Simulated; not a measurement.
# BSiH₂ (quartet): PBE, r2SCAN, PBE0, B3LYP, wB97M-V, B2PLYP over vertical spin and charge gaps, cc-pVDZ, part 2 of 3

Gaussian basis; cc-pVDZ, all electrons in the functionals, frozen cores in the correlation of double hybrids and RPA.

### 15 PBE0, charge 1, triplet

The input, in.yaml:

```yaml
crystal:
  periodic: [false, false, false]
  atoms:
    - {symbol: Si, position_ang: [0.000000, 0.000000, 0.451790]}
    - {symbol: B, position_ang: [0.000000, 0.000000, -1.418773]}
    - {symbol: H, position_ang: [0.000000, 1.212692, 1.314369]}
    - {symbol: H, position_ang: [0.000000, -1.212692, 1.314369]}
basis:
  gaussian: {orbitals: cc-pVDZ}
total_charge: 1
magnetization: {spin_polarized: true, initial_magnetization: 2}
hamiltonian: {xc: {name: PBE0}}
output: {orbitals: {seedname: orbitals}}
```

Run with:

```sh
$ dft run in.yaml --threads 1 --pin off --events-out ev --progress --plain --max-ram 4096MiB --backend cpu
```

The log of the run, shortened:

```text
Functional definition: PBE0
  name "PBE0"
  cite "Adamo & Barone, J. Chem. Phys. 110, 6158 (1999) doi:10.1063/1.478522"
  cite "Perdew, Burke & Ernzerhof, Phys. Rev. Lett. 77, 3865 (1996) doi:10.1103/PhysRevLett.77.3865"
  parent pbe
[...]
402 factors; integrals over basis functions are off by at most 1.3e-3 eV
[...]
mean field -8568.48444788 eV, -314.8859955321 hartree, gradient 5.5e-5 eV, S^2 2.003307; 1 other end points of the search recorded, 0 dependent functions left out
reference -8568.48447167 eV, -314.8859964064 hartree; 11, 9 occupied and 31, 33 virtual orbitals, 402 factors
Total energy: -8568.48447167 eV, -314.8859964064 hartree
```

Wall time 0.79 s (1 thread of AMD EPYC 7R13, shared host).

From the report: ⟨S²⟩ of the determinant 2.003 (pure triplet: 2.00).

From charge 0, quartet: +181.6 kcal/mol.

### 16 PBE0, charge 1, quintet

in.yaml: that of step 15 with these lines changed.

```diff
@@ -10,3 +10,3 @@
 total_charge: 1
-magnetization: {spin_polarized: true, initial_magnetization: 2}
+magnetization: {spin_polarized: true, initial_magnetization: 4}
 hamiltonian: {xc: {name: PBE0}}
```

Same command.

The log of the run, shortened:

```text
Functional definition: PBE0
  name "PBE0"
  cite "Adamo & Barone, J. Chem. Phys. 110, 6158 (1999) doi:10.1063/1.478522"
  cite "Perdew, Burke & Ernzerhof, Phys. Rev. Lett. 77, 3865 (1996) doi:10.1103/PhysRevLett.77.3865"
  parent pbe
[...]
402 factors; integrals over basis functions are off by at most 1.3e-3 eV
[...]
mean field -8563.77479090 eV, -314.7129188304 hartree, gradient 9.4e-6 eV, S^2 6.014507; 1 other end points of the search recorded, 0 dependent functions left out
reference -8563.77481598 eV, -314.7129197523 hartree; 12, 8 occupied and 30, 34 virtual orbitals, 402 factors
Total energy: -8563.77481598 eV, -314.7129197523 hartree
```

It took 1 s on 1 thread of AMD EPYC 7R13, shared host.

From the report: ⟨S²⟩ of the determinant 6.015 (pure quintet: 6.00).

From charge 0, quartet: +290.2 kcal/mol.

### 17 B3LYP, charge 0, quartet

in.yaml: that of step 16 with these lines changed.

```diff
@@ -9,5 +9,3 @@
   gaussian: {orbitals: cc-pVDZ}
-total_charge: 1
-magnetization: {spin_polarized: true, initial_magnetization: 4}
-hamiltonian: {xc: {name: PBE0}}
-output: {orbitals: {seedname: orbitals}}
+magnetization: {spin_polarized: true, initial_magnetization: 3}
+hamiltonian: {xc: {name: B3LYP}}
```

The command is unchanged.

The log of the run, shortened:

```text
Functional definition: B3LYP
  name "B3LYP"
  cite "Stephens, Devlin, Chabalowski & Frisch, J. Phys. Chem. 98, 11623 (1994) doi:10.1021/j100096a001"
  cite "Becke, Phys. Rev. A 38, 3098 (1988) doi:10.1103/PhysRevA.38.3098"
  cite "Lee, Yang & Parr, Phys. Rev. B 37, 785 (1988) doi:10.1103/PhysRevB.37.785"
  cite "Vosko, Wilk & Nusair, Can. J. Phys. 58, 1200 (1980) doi:10.1139/p80-159"
[...]
402 factors; integrals over basis functions are off by at most 1.3e-3 eV
[...]
mean field -8581.19796781 eV, -315.3532087721 hartree, gradient 3.8e-5 eV, S^2 3.751560; 0 other end points of the search recorded, 0 dependent functions left out
reference -8581.19816781 eV, -315.3532161220 hartree; 12, 9 occupied and 30, 33 virtual orbitals, 402 factors
Total energy: -8581.19816781 eV, -315.3532161220 hartree
```

It took 0.88 s on 1 thread of AMD EPYC 7R13, shared host.

From the report: ⟨S²⟩ of the determinant 3.752 (pure quartet: 3.75).

### 18 B3LYP, charge 0, doublet

in.yaml: that of step 17 with these lines changed.

```diff
@@ -9,3 +9,3 @@
   gaussian: {orbitals: cc-pVDZ}
-magnetization: {spin_polarized: true, initial_magnetization: 3}
+magnetization: {spin_polarized: true, initial_magnetization: 1}
 hamiltonian: {xc: {name: B3LYP}}
```

The command is unchanged.

The log of the run, shortened:

```text
Functional definition: B3LYP
  name "B3LYP"
  cite "Stephens, Devlin, Chabalowski & Frisch, J. Phys. Chem. 98, 11623 (1994) doi:10.1021/j100096a001"
  cite "Becke, Phys. Rev. A 38, 3098 (1988) doi:10.1103/PhysRevA.38.3098"
  cite "Lee, Yang & Parr, Phys. Rev. B 37, 785 (1988) doi:10.1103/PhysRevB.37.785"
  cite "Vosko, Wilk & Nusair, Can. J. Phys. 58, 1200 (1980) doi:10.1139/p80-159"
[...]
402 factors; integrals over basis functions are off by at most 1.3e-3 eV
[...]
mean field -8581.50096838 eV, -315.3643438378 hartree, gradient 4.9e-6 eV, S^2 0.781241; 7 other end points of the search recorded, 0 dependent functions left out
reference -8581.50116653 eV, -315.3643511195 hartree; 11, 10 occupied and 31, 32 virtual orbitals, 402 factors
Total energy: -8581.50116653 eV, -315.3643511195 hartree
```

Wall time 3.7 s (1 thread of AMD EPYC 7R13, shared host).

From the report: ⟨S²⟩ of the determinant 0.781 (pure doublet: 0.75).

From charge 0, quartet: -7.0 kcal/mol.

### 19 B3LYP, charge 0, sextet

in.yaml: that of step 18 with these lines changed.

```diff
@@ -9,3 +9,3 @@
   gaussian: {orbitals: cc-pVDZ}
-magnetization: {spin_polarized: true, initial_magnetization: 1}
+magnetization: {spin_polarized: true, initial_magnetization: 5}
 hamiltonian: {xc: {name: B3LYP}}
```

Launched as before.

The log of the run, shortened:

```text
Functional definition: B3LYP
  name "B3LYP"
  cite "Stephens, Devlin, Chabalowski & Frisch, J. Phys. Chem. 98, 11623 (1994) doi:10.1021/j100096a001"
  cite "Becke, Phys. Rev. A 38, 3098 (1988) doi:10.1103/PhysRevA.38.3098"
  cite "Lee, Yang & Parr, Phys. Rev. B 37, 785 (1988) doi:10.1103/PhysRevB.37.785"
  cite "Vosko, Wilk & Nusair, Can. J. Phys. 58, 1200 (1980) doi:10.1139/p80-159"
[...]
402 factors; integrals over basis functions are off by at most 1.3e-3 eV
[...]
mean field -8574.31186467 eV, -315.1001491494 hartree, gradient 8.2e-6 eV, S^2 8.753294; 4 other end points of the search recorded, 0 dependent functions left out
reference -8574.31206742 eV, -315.1001566003 hartree; 13, 8 occupied and 29, 34 virtual orbitals, 402 factors
Total energy: -8574.31206742 eV, -315.1001566003 hartree
```

Wall time 2.1 s (1 thread of AMD EPYC 7R13, shared host).

From the report: ⟨S²⟩ of the determinant 8.753 (pure sextet: 8.75).

From charge 0, quartet: +158.8 kcal/mol.

### 20 B3LYP, charge 1, triplet

in.yaml: that of step 19 with these lines changed.

```diff
@@ -9,3 +9,4 @@
   gaussian: {orbitals: cc-pVDZ}
-magnetization: {spin_polarized: true, initial_magnetization: 5}
+total_charge: 1
+magnetization: {spin_polarized: true, initial_magnetization: 2}
 hamiltonian: {xc: {name: B3LYP}}
```

Same command.

The log of the run, shortened:

```text
Functional definition: B3LYP
  name "B3LYP"
  cite "Stephens, Devlin, Chabalowski & Frisch, J. Phys. Chem. 98, 11623 (1994) doi:10.1021/j100096a001"
  cite "Becke, Phys. Rev. A 38, 3098 (1988) doi:10.1103/PhysRevA.38.3098"
  cite "Lee, Yang & Parr, Phys. Rev. B 37, 785 (1988) doi:10.1103/PhysRevB.37.785"
  cite "Vosko, Wilk & Nusair, Can. J. Phys. 58, 1200 (1980) doi:10.1139/p80-159"
[...]
402 factors; integrals over basis functions are off by at most 1.3e-3 eV
[...]
mean field -8573.46515388 eV, -315.0690331018 hartree, gradient 6.5e-5 eV, S^2 2.002217; 1 other end points of the search recorded, 0 dependent functions left out
reference -8573.46534940 eV, -315.0690402868 hartree; 11, 9 occupied and 31, 33 virtual orbitals, 402 factors
Total energy: -8573.46534940 eV, -315.0690402868 hartree
```

Run time: 0.85 s. Hardware: 1 thread of AMD EPYC 7R13, shared host.

From the report: ⟨S²⟩ of the determinant 2.002 (pure triplet: 2.00).

From charge 0, quartet: +178.3 kcal/mol.

### 21 B3LYP, charge 1, quintet

in.yaml: that of step 20 with these lines changed.

```diff
@@ -10,3 +10,3 @@
 total_charge: 1
-magnetization: {spin_polarized: true, initial_magnetization: 2}
+magnetization: {spin_polarized: true, initial_magnetization: 4}
 hamiltonian: {xc: {name: B3LYP}}
```

Same command.

The log of the run, shortened:

```text
Functional definition: B3LYP
  name "B3LYP"
  cite "Stephens, Devlin, Chabalowski & Frisch, J. Phys. Chem. 98, 11623 (1994) doi:10.1021/j100096a001"
  cite "Becke, Phys. Rev. A 38, 3098 (1988) doi:10.1103/PhysRevA.38.3098"
  cite "Lee, Yang & Parr, Phys. Rev. B 37, 785 (1988) doi:10.1103/PhysRevB.37.785"
  cite "Vosko, Wilk & Nusair, Can. J. Phys. 58, 1200 (1980) doi:10.1139/p80-159"
[...]
402 factors; integrals over basis functions are off by at most 1.3e-3 eV
[...]
mean field -8568.56385370 eV, -314.8889136424 hartree, gradient 1.8e-5 eV, S^2 6.011689; 1 other end points of the search recorded, 0 dependent functions left out
reference -8568.56405097 eV, -314.8889208917 hartree; 12, 8 occupied and 30, 34 virtual orbitals, 402 factors
Total energy: -8568.56405097 eV, -314.8889208917 hartree
```

It took 0.88 s on 1 thread of AMD EPYC 7R13, shared host.

From the report: ⟨S²⟩ of the determinant 6.012 (pure quintet: 6.00).

From charge 0, quartet: +291.3 kcal/mol.

### 22 wB97M-V, charge 0, quartet

in.yaml: that of step 21 with these lines changed.

```diff
@@ -9,4 +9,4 @@
   gaussian: {orbitals: cc-pVDZ}
-total_charge: 1
-magnetization: {spin_polarized: true, initial_magnetization: 4}
-hamiltonian: {xc: {name: B3LYP}}
+magnetization: {spin_polarized: true, initial_magnetization: 3}
+hamiltonian: {xc: {name: wB97M-V}}
+output: {forces: true, orbitals: {seedname: orbitals}}
```

The command is unchanged.

The log of the run:

```text
Functional definition: wB97M-V
  name "wB97M-V"
  cite "Mardirossian & Head-Gordon, J. Chem. Phys. 144, 214110 (2016) doi:10.1063/1.4952647"
  cite "Becke, J. Chem. Phys. 107, 8554 (1997) doi:10.1063/1.475007"
  cite "Vydrov & Van Voorhis, J. Chem. Phys. 133, 244103 (2010) doi:10.1063/1.3521275"
  # Of w^i u^j: cxij and so on, Table III.
  parameter omega = 0.3/bohr
  parameter cx = 0.15
  parameter cx01 = 1.007
  parameter cx10 = 0.259
  parameter css00 = 0.443
  parameter css04 = -1.437
  parameter css10 = -4.535
  parameter css20 = -3.390
  parameter css43 = 4.278
  parameter cos00 = 1.000
  parameter cos10 = 1.358
  parameter cos20 = 2.924
  parameter cos21 = -8.812
  parameter cos60 = -1.390
  parameter cos61 = 9.142
  parameter b = 6.0
  parameter c = 0.01
  gx(w, u) = 1 - cx + cx01*u + cx10*w
  gss(w, u) = css00 + css04*u^4 + css10*w + css20*w^2 + css43*w^4*u^3
  gos(w, u) = cos00 + cos10*w + (cos20 + cos21*u)*w^2 + (cos60 + cos61*u)*w^6
  exchange = spin_sum(e_x_unif_sr(omega)*gx(b97_w, b97_u_x)) + cx*exact_x_sr(omega) + exact_x_lr(omega)
  correlation = spin_sum(e_c_pw_mod_same_spin*gss(b97_w, b97_u_same))
      + integral(e_c_pw_mod_opposite_spin*gos(b97_w_opposite, b97_u_opposite)) + vv10(b, c)
402 factors; integrals over basis functions are off by at most 1.3e-3 eV
149 factors; integrals over basis functions are off by at most 1.3e-5 eV
mean field evaluation 1: about -8578.7270 eV, gradient 5.4e0 eV
mean field evaluation 2: about -8579.1558 eV, gradient 2.0e0 eV
mean field evaluation 4: about -8579.2959 eV, gradient 4.7e-1 eV
mean field evaluation 8: about -8579.3478 eV, gradient 4.3e-2 eV
mean field evaluation 16: about -8579.3479 eV, gradient 6.4e-5 eV
mean field -8579.34785684 eV, -315.2852184479 hartree, gradient 6.4e-5 eV, S^2 3.750902; 0 other end points of the search recorded, 0 dependent functions left out
the calculation of the forces begins
reference -8579.34788938 eV, -315.2852196437 hartree; 12, 9 occupied and 30, 33 virtual orbitals, 402 factors
Total energy: -8579.34788938 eV, -315.2852196437 hartree
Atom 0 at     0.000000     0.000000     0.451790 Å, force    -0.000000    -0.000000     0.070046 eV/Å
Atom 1 at     0.000000     0.000000    -1.418773 Å, force     0.000000    -0.000000    -0.166571 eV/Å
Atom 2 at     0.000000     1.212692     1.314369 Å, force     0.000000     0.080224     0.048262 eV/Å
Atom 3 at     0.000000    -1.212692     1.314369 Å, force     0.000000    -0.080224     0.048262 eV/Å
Dipole moment:     0.000000    -0.000000     0.320434 e Å
```

It took 3.5 s on 1 thread of AMD EPYC 7R13, shared host.

From the report: ⟨S²⟩ of the determinant 3.751 (pure quartet: 3.75).

### 23 wB97M-V, charge 0, doublet

in.yaml: that of step 22 with these lines changed.

```diff
@@ -9,3 +9,3 @@
   gaussian: {orbitals: cc-pVDZ}
-magnetization: {spin_polarized: true, initial_magnetization: 3}
+magnetization: {spin_polarized: true, initial_magnetization: 1}
 hamiltonian: {xc: {name: wB97M-V}}
```

The command is unchanged.

The log of the run:

```text
Functional definition: wB97M-V
  name "wB97M-V"
  cite "Mardirossian & Head-Gordon, J. Chem. Phys. 144, 214110 (2016) doi:10.1063/1.4952647"
  cite "Becke, J. Chem. Phys. 107, 8554 (1997) doi:10.1063/1.475007"
  cite "Vydrov & Van Voorhis, J. Chem. Phys. 133, 244103 (2010) doi:10.1063/1.3521275"
  # Of w^i u^j: cxij and so on, Table III.
  parameter omega = 0.3/bohr
  parameter cx = 0.15
  parameter cx01 = 1.007
  parameter cx10 = 0.259
  parameter css00 = 0.443
  parameter css04 = -1.437
  parameter css10 = -4.535
  parameter css20 = -3.390
  parameter css43 = 4.278
  parameter cos00 = 1.000
  parameter cos10 = 1.358
  parameter cos20 = 2.924
  parameter cos21 = -8.812
  parameter cos60 = -1.390
  parameter cos61 = 9.142
  parameter b = 6.0
  parameter c = 0.01
  gx(w, u) = 1 - cx + cx01*u + cx10*w
  gss(w, u) = css00 + css04*u^4 + css10*w + css20*w^2 + css43*w^4*u^3
  gos(w, u) = cos00 + cos10*w + (cos20 + cos21*u)*w^2 + (cos60 + cos61*u)*w^6
  exchange = spin_sum(e_x_unif_sr(omega)*gx(b97_w, b97_u_x)) + cx*exact_x_sr(omega) + exact_x_lr(omega)
  correlation = spin_sum(e_c_pw_mod_same_spin*gss(b97_w, b97_u_same))
      + integral(e_c_pw_mod_opposite_spin*gos(b97_w_opposite, b97_u_opposite)) + vv10(b, c)
402 factors; integrals over basis functions are off by at most 1.3e-3 eV
149 factors; integrals over basis functions are off by at most 1.3e-5 eV
mean field evaluation 1: about -8579.1662 eV, gradient 4.7e0 eV
mean field evaluation 2: about -8579.3868 eV, gradient 1.4e0 eV
mean field evaluation 4: about -8579.4447 eV, gradient 6.4e-1 eV
mean field evaluation 8: about -8579.4531 eV, gradient 2.3e-2 eV
mean field evaluation 16: about -8579.4532 eV, gradient 2.6e-5 eV
mean field evaluation 32: about -8579.6002 eV, gradient 2.2e-3 eV
mean field -8579.60018319 eV, -315.2944912705 hartree, gradient 1.6e-5 eV, S^2 0.787293; 4 other end points of the search recorded, 0 dependent functions left out
the calculation of the forces begins
reference -8579.60021683 eV, -315.2944925067 hartree; 11, 10 occupied and 31, 32 virtual orbitals, 402 factors
Total energy: -8579.60021683 eV, -315.2944925067 hartree
Atom 0 at     0.000000     0.000000     0.451790 Å, force     0.000000    -0.000000     0.171560 eV/Å
Atom 1 at     0.000000     0.000000    -1.418773 Å, force     0.000000    -0.000000     0.587169 eV/Å
Atom 2 at     0.000000     1.212692     1.314369 Å, force    -0.000000     0.143581    -0.379364 eV/Å
Atom 3 at     0.000000    -1.212692     1.314369 Å, force     0.000000    -0.143581    -0.379364 eV/Å
Dipole moment:     0.000000    -0.000000     0.064411 e Å
```

Wall time 10 s (1 thread of AMD EPYC 7R13, shared host).

From the report: ⟨S²⟩ of the determinant 0.787 (pure doublet: 0.75).

From charge 0, quartet: -5.8 kcal/mol.

### 24 wB97M-V, charge 0, sextet

in.yaml: that of step 23 with these lines changed.

```diff
@@ -9,3 +9,3 @@
   gaussian: {orbitals: cc-pVDZ}
-magnetization: {spin_polarized: true, initial_magnetization: 1}
+magnetization: {spin_polarized: true, initial_magnetization: 5}
 hamiltonian: {xc: {name: wB97M-V}}
```

Launched as before.

The log of the run:

```text
Functional definition: wB97M-V
  name "wB97M-V"
  cite "Mardirossian & Head-Gordon, J. Chem. Phys. 144, 214110 (2016) doi:10.1063/1.4952647"
  cite "Becke, J. Chem. Phys. 107, 8554 (1997) doi:10.1063/1.475007"
  cite "Vydrov & Van Voorhis, J. Chem. Phys. 133, 244103 (2010) doi:10.1063/1.3521275"
  # Of w^i u^j: cxij and so on, Table III.
  parameter omega = 0.3/bohr
  parameter cx = 0.15
  parameter cx01 = 1.007
  parameter cx10 = 0.259
  parameter css00 = 0.443
  parameter css04 = -1.437
  parameter css10 = -4.535
  parameter css20 = -3.390
  parameter css43 = 4.278
  parameter cos00 = 1.000
  parameter cos10 = 1.358
  parameter cos20 = 2.924
  parameter cos21 = -8.812
  parameter cos60 = -1.390
  parameter cos61 = 9.142
  parameter b = 6.0
  parameter c = 0.01
  gx(w, u) = 1 - cx + cx01*u + cx10*w
  gss(w, u) = css00 + css04*u^4 + css10*w + css20*w^2 + css43*w^4*u^3
  gos(w, u) = cos00 + cos10*w + (cos20 + cos21*u)*w^2 + (cos60 + cos61*u)*w^6
  exchange = spin_sum(e_x_unif_sr(omega)*gx(b97_w, b97_u_x)) + cx*exact_x_sr(omega) + exact_x_lr(omega)
  correlation = spin_sum(e_c_pw_mod_same_spin*gss(b97_w, b97_u_same))
      + integral(e_c_pw_mod_opposite_spin*gos(b97_w_opposite, b97_u_opposite)) + vv10(b, c)
402 factors; integrals over basis functions are off by at most 1.3e-3 eV
149 factors; integrals over basis functions are off by at most 1.3e-5 eV
mean field evaluation 1: about -8570.2278 eV, gradient 1.3e1 eV
mean field evaluation 2: about -8571.5013 eV, gradient 6.4e0 eV
mean field evaluation 4: about -8571.9254 eV, gradient 4.9e-1 eV
mean field evaluation 8: about -8571.9905 eV, gradient 3.4e-2 eV
mean field evaluation 16: about -8571.9906 eV, gradient 3.5e-5 eV
mean field evaluation 32: about -8572.3524 eV, gradient 1.7e-5 eV
mean field -8572.35239278 eV, -315.0281398856 hartree, gradient 1.1e-5 eV, S^2 8.752167; 2 other end points of the search recorded, 0 dependent functions left out
the calculation of the forces begins
reference -8572.35242476 eV, -315.0281410606 hartree; 13, 8 occupied and 29, 34 virtual orbitals, 402 factors
Total energy: -8572.35242476 eV, -315.0281410606 hartree
Atom 0 at     0.000000     0.000000     0.451790 Å, force     0.000000    -0.000000     4.619190 eV/Å
Atom 1 at     0.000000     0.000000    -1.418773 Å, force     0.000000    -0.000000    -4.034164 eV/Å
Atom 2 at     0.000000     1.212692     1.314369 Å, force     0.000000     0.745450    -0.292513 eV/Å
Atom 3 at     0.000000    -1.212692     1.314369 Å, force     0.000000    -0.745450    -0.292513 eV/Å
Dipole moment:     0.000000    -0.000000     0.514688 e Å
```

Wall time 8 s (1 thread of AMD EPYC 7R13, shared host).

From the report: ⟨S²⟩ of the determinant 8.752 (pure sextet: 8.75).

From charge 0, quartet: +161.3 kcal/mol.

### 25 wB97M-V, charge 1, triplet

in.yaml: that of step 24 with these lines changed.

```diff
@@ -9,4 +9,5 @@
   gaussian: {orbitals: cc-pVDZ}
-magnetization: {spin_polarized: true, initial_magnetization: 5}
+total_charge: 1
+magnetization: {spin_polarized: true, initial_magnetization: 2}
 hamiltonian: {xc: {name: wB97M-V}}
-output: {forces: true, orbitals: {seedname: orbitals}}
+output: {orbitals: {seedname: orbitals}}
```

Same command.

The log of the run, shortened:

```text
Functional definition: wB97M-V
  name "wB97M-V"
  cite "Mardirossian & Head-Gordon, J. Chem. Phys. 144, 214110 (2016) doi:10.1063/1.4952647"
  cite "Becke, J. Chem. Phys. 107, 8554 (1997) doi:10.1063/1.475007"
  cite "Vydrov & Van Voorhis, J. Chem. Phys. 133, 244103 (2010) doi:10.1063/1.3521275"
  # Of w^i u^j: cxij and so on, Table III.
[...]
  gx(w, u) = 1 - cx + cx01*u + cx10*w
[...]
402 factors; integrals over basis functions are off by at most 1.3e-3 eV
149 factors; integrals over basis functions are off by at most 1.3e-5 eV
[...]
mean field -8571.66462139 eV, -315.0028647532 hartree, gradient 4.0e-5 eV, S^2 2.001733; 1 other end points of the search recorded, 0 dependent functions left out
reference -8571.66465571 eV, -315.0028660143 hartree; 11, 9 occupied and 31, 33 virtual orbitals, 402 factors
Total energy: -8571.66465571 eV, -315.0028660143 hartree
```

Run time: 3.1 s. Hardware: 1 thread of AMD EPYC 7R13, shared host.

From the report: ⟨S²⟩ of the determinant 2.002 (pure triplet: 2.00).

From charge 0, quartet: +177.2 kcal/mol.

### 26 wB97M-V, charge 1, quintet

in.yaml: that of step 25 with these lines changed.

```diff
@@ -10,3 +10,3 @@
 total_charge: 1
-magnetization: {spin_polarized: true, initial_magnetization: 2}
+magnetization: {spin_polarized: true, initial_magnetization: 4}
 hamiltonian: {xc: {name: wB97M-V}}
```

Launched as before.

The log of the run, shortened:

```text
Functional definition: wB97M-V
  name "wB97M-V"
  cite "Mardirossian & Head-Gordon, J. Chem. Phys. 144, 214110 (2016) doi:10.1063/1.4952647"
  cite "Becke, J. Chem. Phys. 107, 8554 (1997) doi:10.1063/1.475007"
  cite "Vydrov & Van Voorhis, J. Chem. Phys. 133, 244103 (2010) doi:10.1063/1.3521275"
  # Of w^i u^j: cxij and so on, Table III.
[...]
  gx(w, u) = 1 - cx + cx01*u + cx10*w
[...]
402 factors; integrals over basis functions are off by at most 1.3e-3 eV
149 factors; integrals over basis functions are off by at most 1.3e-5 eV
[...]
mean field -8566.64088226 eV, -314.8182457453 hartree, gradient 3.7e-5 eV, S^2 6.010473; 1 other end points of the search recorded, 0 dependent functions left out
reference -8566.64091526 eV, -314.8182469580 hartree; 12, 8 occupied and 30, 34 virtual orbitals, 402 factors
Total energy: -8566.64091526 eV, -314.8182469580 hartree
```

Run time: 3.1 s. Hardware: 1 thread of AMD EPYC 7R13, shared host.

From the report: ⟨S²⟩ of the determinant 6.010 (pure quintet: 6.00).

From charge 0, quartet: +293.0 kcal/mol.

(Part 2 of 3 ends here.)
